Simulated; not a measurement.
## Band gap of skutterudite CoSb3: levels of theory against measurement

Reference value: 0.63 eV (measured, temperature not stated, not corrected to a static lattice; as tabulated in Kim et al. (2020), doi:10.1038/s41597-020-00723-8).

```csv
level (code),value (eV)
LDA+SOC,0.11 (direct)
PBE+SOC,0.21 (direct)
HSE06+SOC,?
```

### Question
What belongs in the gaps?

### Answer

- HSE06+SOC, value (eV): 0.55 (indirect)

Differences against the reference: LDA+SOC -0.52 eV, PBE+SOC -0.42 eV, HSE06+SOC -0.08 eV.

Against this reference HSE06+SOC (-0.08 eV) comes nearest and LDA+SOC (-0.52 eV) is farthest off. Published measured gaps of CoSb3 scatter widely, some being far smaller, so the ranking holds for this reference value only.

Density-functional gaps are differences of (generalised) Kohn–Sham levels of a static lattice; semilocal ones lie below quasiparticle gaps as a rule. Measured gaps hold zero-point and thermal shifts unless a correction is named.  Values are at the measured cell, but the Sb positions in the HSE06+SOC run differ from those in the other two. The gap of CoSb3 is sensitive to them, so the step from PBE+SOC to HSE06+SOC is not due to the functional alone. Cutoffs and k meshes differ between the levels. The HSE06+SOC gap is read on its 4 × 4 × 4 k mesh only, so band edges between the mesh points could make it smaller; for LDA+SOC and PBE+SOC the band edges were also searched off the mesh. The program's density-functional and Hartree–Fock values are scalar-relativistic unless marked +SOC, with PAW data made under PBE.

Differences are worked out from the printed values.
